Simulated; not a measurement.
# AlSiH (triplet): one geometry, many settings at distance Si1–Al2 = 6.404 Å

What do other methods and options give for AlSiH (triplet) at this geometry, and how long do they take?

The runs use an electronic-structure code, Gaussian basis; the settings change from run to run.

17 further runs of the same task are left out: 13 that didn't finish, 4 set aside as unsound or not needed.

## (1) The geometry

The geometry derives from a PBE0/def2-TZVP stationary point (not a proven minimum). One bond is set to the value named and the two fragments are kept rigid.

3 atoms, charge 0, spin multiplicity 3.

Atoms are counted from 1 here; the program's logs count them from 0.

Bond lengths: Al2–H3 1.599 Å.

## (2) CCSDT(Q) on UHF/STO-3G

File in.yaml:

```yaml
crystal:
  periodic: [false, false, false]
  atoms:
    - {symbol: Si, position_ang: [0.000000, 0.000000, 4.802289]}
    - {symbol: Al, position_ang: [0.000000, 0.000000, -1.601711]}
    - {symbol: H, position_ang: [0.000000, 0.000000, -3.200577]}
basis:
  gaussian: {orbitals: STO-3G}
magnetization: {spin_polarized: true, initial_magnetization: 2}
correlation: {method: ccsdt_q, electrons: outside_noble_gas}
```

The run is started by

```console
$ dft run in.yaml --threads 1 --pin off --events-out ev --progress --plain --max-ram 2393MiB
```

Output:

```text
Functional definition: HF
  name "HF"
  cite "Fock, Z. Phys. 61, 126 (1930) doi:10.1007/BF01340294"
  parent pbe
  exchange = exact_x
  correlation = 0
271 factors; integrals over basis functions are off by at most 2.7e-8 eV
mean field evaluation 1: about -14284.4602 eV, gradient 6.7e0 eV
mean field evaluation 2: about -14284.4643 eV, gradient 6.7e0 eV
mean field evaluation 4: about -14285.0060 eV, gradient 2.2e-1 eV
mean field evaluation 8: about -14285.0065 eV, gradient 1.2e-5 eV
mean field evaluation 16: about -14285.0071 eV, gradient 1.9e-2 eV
mean field evaluation 32: about -14284.9979 eV, gradient 9.9e-1 eV
mean field evaluation 64: about -14285.0093 eV, gradient 1.8e-3 eV
mean field evaluation 96: about -14285.0093 eV, gradient 2.6e-4 eV
mean field -14285.00931258 eV, -524.9644095103 hartree, gradient 7.6e-10 eV, S^2 2.000003; 10 other end points of the search recorded, 0 dependent functions left out
determinant -14285.00931258 eV, -524.9644095103 hartree, with singles and doubles -14286.53099188 eV, -525.0203301929 hartree
determinant -14285.00650962 eV, -524.9643065032 hartree, with singles and doubles -14286.52920695 eV, -525.0202645980 hartree
determinant -14285.00931258 eV, -524.9644095103 hartree, with singles and doubles -14286.53106696 eV, -525.0203329523 hartree
determinant -14285.00650962 eV, -524.9643065032 hartree, with singles and doubles -14286.52928252 eV, -525.0202673753 hartree
10 core orbitals not correlated: weight in the atoms' cores, before any rotation towards them, 1.000 or more for the frozen orbitals, at most 0.000 for the correlated occupied ones
reference -14285.00931258 eV, -524.9644095103 hartree; 5, 3 occupied and 4, 6 virtual orbitals, 271 factors
second order -0.89525995 eV of doubles, -0.00000000 eV of singles
cycle   1  -1.25052137 eV  change   -3.6e-1 eV  update   6.6e-2
cycle   2  -1.52449718 eV  change   -2.7e-1 eV  update   3.0e-2
cycle   3  -1.52173334 eV  change    2.8e-3 eV  update   1.9e-3
cycle   4  -1.52280200 eV  change   -1.1e-3 eV  update   5.5e-4
cycle   5  -1.52224224 eV  change    5.6e-4 eV  update   1.3e-4
cycle   6  -1.52235393 eV  change   -1.1e-4 eV  update   4.3e-5
cycle   7  -1.52231191 eV  change    4.2e-5 eV  update   1.3e-5
cycle   8  -1.52231369 eV  change   -1.8e-6 eV  update   7.2e-6
cycle   9  -1.52231574 eV  change   -2.1e-6 eV  update   3.5e-6
cycle  10  -1.52231452 eV  change    1.2e-6 eV  update   1.7e-6
cycle  11  -1.52231488 eV  change   -3.5e-7 eV  update   6.5e-7
perturbative correction -0.00069343 eV, -0.0000254831 hartree
Total energy: -14286.53232089 eV, -525.0203790333 hartree
```

It took 1.8 s on 1 thread of Arm Neoverse V1, shared host.

From the report: ⟨S²⟩ of the determinant 2.000 (pure triplet: 2.00); correlation -1.5230 eV; T1 0.007; largest double amplitude 0.13.

## (3) HF/aug-cc-pVDZ

File in.yaml:

```yaml
crystal:
  periodic: [false, false, false]
  atoms:
    - {symbol: Si, position_ang: [0.000000, 0.000000, 4.802289]}
    - {symbol: Al, position_ang: [0.000000, 0.000000, -1.601711]}
    - {symbol: H, position_ang: [0.000000, 0.000000, -3.200577]}
basis:
  gaussian: {orbitals: aug-cc-pVDZ, fitting: {mean_field: def2-universal-jkfit}}
magnetization: {spin_polarized: false, initial_magnetization: 2}
hamiltonian: {xc: hf}
output: {orbitals: {seedname: orbitals}}
```

The command is unchanged.

Output:

```text
Functional definition: HF
  name "HF"
  cite "Fock, Z. Phys. 61, 126 (1930) doi:10.1007/BF01340294"
  parent pbe
  exchange = exact_x
  correlation = 0
274 factors; integrals over basis functions are off by at most 4.2e-1 eV
mean field evaluation 1: about -14456.6602 eV, gradient 7.6e0 eV
mean field evaluation 2: about -14457.3694 eV, gradient 2.5e0 eV
mean field evaluation 4: about -14457.4204 eV, gradient 2.9e-1 eV
mean field evaluation 8: about -14457.4245 eV, gradient 1.3e-1 eV
mean field evaluation 16: about -14457.4420 eV, gradient 4.3e-5 eV
mean field evaluation 32: about -14457.4229 eV, gradient 1.0e-2 eV
mean field evaluation 64: about -14457.4229 eV, gradient 5.5e-5 eV
mean field evaluation 96: about -14453.1367 eV, gradient 7.6e0 eV
mean field -14457.44201399 eV, -531.3011944081 hartree, gradient 4.8e-6 eV, S^2 2.000000; 4 other end points of the search recorded, 0 dependent functions left out
reference -14457.44201399 eV, -531.3011944081 hartree; 15, 13 occupied and 48, 50 virtual orbitals, 274 factors
Total energy: -14457.44201399 eV, -531.3011944081 hartree
```

Run time: 1.9 s. Hardware: 1 thread of Arm Neoverse V1, shared host.

## (4) HF/def2-SVPD

File in.yaml:

```yaml
crystal:
  periodic: [false, false, false]
  atoms:
    - {symbol: Si, position_ang: [0.000000, 0.000000, 4.802289]}
    - {symbol: Al, position_ang: [0.000000, 0.000000, -1.601711]}
    - {symbol: H, position_ang: [0.000000, 0.000000, -3.200577]}
basis:
  gaussian: {orbitals: def2-SVPD}
magnetization: {spin_polarized: true, initial_magnetization: 2}
hamiltonian: {xc: hf}
accuracy: high
scf: {lower_state_search: off}
output: {forces: true, orbitals: {seedname: orbitals}}
```

Same command.

Output:

```text
Functional definition: HF
  name "HF"
  cite "Fock, Z. Phys. 61, 126 (1930) doi:10.1007/BF01340294"
  parent pbe
  exchange = exact_x
  correlation = 0
these checks for a lower state are left out or cut short: stability, starts, cluster_reference, orbital_swaps, neighbouring_geometries, increment
878 factors; integrals over basis functions are off by at most 3.6e-9 eV
mean field evaluation 1: about -14452.2200 eV, gradient 5.8e0 eV
mean field evaluation 2: about -14452.2243 eV, gradient 5.9e0 eV
mean field evaluation 4: about -14452.7214 eV, gradient 4.3e-1 eV
mean field evaluation 8: about -14452.7268 eV, gradient 1.1e-3 eV
mean field evaluation 16: about -14452.7268 eV, gradient 2.2e-8 eV
mean field -14452.72684383 eV, -531.1279151007 hartree, gradient 2.3e-8 eV, S^2 2.014073; 0 other end points of the search recorded, 0 dependent functions left out
the calculation of the forces begins
reference -14452.72684383 eV, -531.1279151007 hartree; 15, 13 occupied and 41, 43 virtual orbitals, 878 factors
Total energy: -14452.72684383 eV, -531.1279151007 hartree
Atom 0 at     0.000000     0.000000     4.802289 Å, force    -0.000000     0.000000    -0.000805 eV/Å
Atom 1 at     0.000000     0.000000    -1.601711 Å, force    -0.000000     0.000000     0.612278 eV/Å
Atom 2 at     0.000000     0.000000    -3.200577 Å, force     0.000000     0.000000    -0.611473 eV/Å
Dipole moment:    -0.000000    -0.000000    -0.084667 e Å
Checks for a lower state left out: stability, starts, cluster_reference, orbital_swaps, neighbouring_geometries, increment
```

Wall time 0.99 s (1 thread of Arm Neoverse V1, shared host).

From the report: ⟨S²⟩ of the determinant 2.014 (pure triplet: 2.00).

## (5) CASCI(6,5)/def2-SVP

File in.yaml:

```yaml
crystal:
  periodic: [false, false, false]
  atoms:
    - {symbol: Si, position_ang: [0.000000, 0.000000, 4.802289]}
    - {symbol: Al, position_ang: [0.000000, 0.000000, -1.601711]}
    - {symbol: H, position_ang: [0.000000, 0.000000, -3.200577]}
basis:
  gaussian: {orbitals: def2-SVP}
magnetization: {spin_polarized: false, initial_magnetization: 2}
correlation: {active_space: {window: {electrons: 6, orbitals: 5}, fixed_orbitals: true}}
output: {forces: true}
```

The command is unchanged.

Output:

```text
Functional definition: HF
  name "HF"
  cite "Fock, Z. Phys. 61, 126 (1930) doi:10.1007/BF01340294"
  parent pbe
  exchange = exact_x
  correlation = 0
377 factors; integrals over basis functions are off by at most 1.2e-3 eV
mean field evaluation 1: about -14452.1542 eV, gradient 7.0e0 eV
mean field evaluation 2: about -14452.1553 eV, gradient 7.0e0 eV
mean field evaluation 4: about -14452.5658 eV, gradient 4.1e-1 eV
mean field evaluation 8: about -14452.5676 eV, gradient 7.8e-5 eV
mean field evaluation 16: about -14452.5776 eV, gradient 1.4e-1 eV
mean field evaluation 32: about -14452.5676 eV, gradient 9.1e-5 eV
mean field -14452.58727600 eV, -531.1227860775 hartree, gradient 1.8e-6 eV, S^2 2.000000; 7 other end points of the search recorded, 0 dependent functions left out
reference -14452.58727600 eV, -531.1227860775 hartree; 15, 13 occupied and 26, 28 virtual orbitals, 377 factors
state -14452.58729087 eV, -531.1227866240 hartree
the calculation of the forces begins
Total energy: -14452.58729087 eV, -531.1227866240 hartree
Atom 0 at     0.000000     0.000000     4.802289 Å, force     0.000000     0.000000    -0.011285 eV/Å
Atom 1 at     0.000000     0.000000    -1.601711 Å, force    -0.000000    -0.000000     0.567539 eV/Å
Atom 2 at     0.000000     0.000000    -3.200577 Å, force     0.000000     0.000000    -0.556254 eV/Å
Dipole moment:     0.000000    -0.000000    -0.124218 e Å
```

Wall time 0.66 s (1 thread of Arm Neoverse V1, shared host).

From the report: 24 determinants; active occupations 2.00, 2.00, 1.00, 1.00, 0.00.

## (6) HF/def2-mTZVP

File in.yaml:

```yaml
crystal:
  periodic: [false, false, false]
  atoms:
    - {symbol: Si, position_ang: [0.000000, 0.000000, 4.802289]}
    - {symbol: Al, position_ang: [0.000000, 0.000000, -1.601711]}
    - {symbol: H, position_ang: [0.000000, 0.000000, -3.200577]}
basis:
  gaussian: {orbitals: def2-mTZVP}
magnetization: {spin_polarized: false, initial_magnetization: 2}
hamiltonian: {xc: hf}
scf: {lower_state_search: off}
output: {orbitals: {seedname: orbitals}}
```

Same command.

Output:

```text
Functional definition: HF
  name "HF"
  cite "Fock, Z. Phys. 61, 126 (1930) doi:10.1007/BF01340294"
  parent pbe
  exchange = exact_x
  correlation = 0
these checks for a lower state are left out or cut short: stability, starts, cluster_reference, orbital_swaps, neighbouring_geometries, increment
410 factors; integrals over basis functions are off by at most 6.6e-4 eV
mean field evaluation 1: about -14456.7548 eV, gradient 7.2e0 eV
mean field evaluation 2: about -14456.8144 eV, gradient 7.4e0 eV
mean field evaluation 4: about -14457.3736 eV, gradient 6.0e-1 eV
mean field evaluation 8: about -14457.3801 eV, gradient 1.6e-1 eV
mean field -14457.38060714 eV, -531.2989377477 hartree, gradient 2.0e-6 eV, S^2 2.000000; 0 other end points of the search recorded, 0 dependent functions left out
reference -14457.38060714 eV, -531.2989377477 hartree; 15, 13 occupied and 32, 34 virtual orbitals, 410 factors
Total energy: -14457.38060714 eV, -531.2989377477 hartree
Checks for a lower state left out: stability, starts, cluster_reference, orbital_swaps, neighbouring_geometries, increment
```

It took 0.21 s on 1 thread of Arm Neoverse V1, shared host.

## (7) CCSD(T) on ROHF/6-31G

in.yaml: that of step 6 with these lines changed.

```diff
@@ -7,6 +7,5 @@
 basis:
-  gaussian: {orbitals: def2-mTZVP}
+  gaussian: {orbitals: 6-31G}
 magnetization: {spin_polarized: false, initial_magnetization: 2}
-hamiltonian: {xc: hf}
-scf: {lower_state_search: off}
-output: {orbitals: {seedname: orbitals}}
+correlation: {method: ccsd_t, electrons: all}
+scf: {omitted_lower_state_checks: [cluster_reference]}
```

Same command.

Output:

```text
Functional definition: HF
  name "HF"
  cite "Fock, Z. Phys. 61, 126 (1930) doi:10.1007/BF01340294"
  parent pbe
  exchange = exact_x
  correlation = 0
these checks for a lower state are left out or cut short: cluster_reference
310 factors; integrals over basis functions are off by at most 2.9e-4 eV
mean field evaluation 1: about -14455.6995 eV, gradient 6.1e0 eV
mean field evaluation 2: about -14455.6999 eV, gradient 6.0e0 eV
mean field evaluation 4: about -14456.1340 eV, gradient 4.3e-1 eV
mean field evaluation 8: about -14456.1362 eV, gradient 6.1e-4 eV
mean field evaluation 16: about -14456.1484 eV, gradient 1.1e-1 eV
mean field evaluation 32: about -14456.1362 eV, gradient 3.0e-4 eV
mean field -14456.16013293 eV, -531.2540861479 hartree, gradient 8.5e-9 eV, S^2 2.000000; 7 other end points of the search recorded, 0 dependent functions left out
reference -14456.16013293 eV, -531.2540861479 hartree; 15, 13 occupied and 13, 15 virtual orbitals, 310 factors
second order -1.36441595 eV of doubles, -0.00024639 eV of singles
cycle   1  -1.76461476 eV  change   -4.0e-1 eV  update   7.4e-2
cycle   2  -2.04537163 eV  change   -2.8e-1 eV  update   3.5e-2
cycle   3  -2.04493586 eV  change    4.4e-4 eV  update   5.5e-3
cycle   4  -2.04727228 eV  change   -2.3e-3 eV  update   1.4e-3
cycle   5  -2.04690787 eV  change    3.6e-4 eV  update   4.3e-4
cycle   6  -2.04673506 eV  change    1.7e-4 eV  update   1.8e-4
cycle   7  -2.04670958 eV  change    2.5e-5 eV  update   7.6e-5
cycle   8  -2.04673608 eV  change   -2.6e-5 eV  update   3.3e-5
perturbative correction -0.01650061 eV, -0.0006063861 hartree
Total energy: -14458.22336961 eV, -531.3299086975 hartree
Checks for a lower state left out: cluster_reference
```

It took 0.93 s on 1 thread of Arm Neoverse V1, shared host.

From the report: correlation -2.0632 eV; T1 0.006; largest double amplitude 0.11.

[end of part 1 of 2]
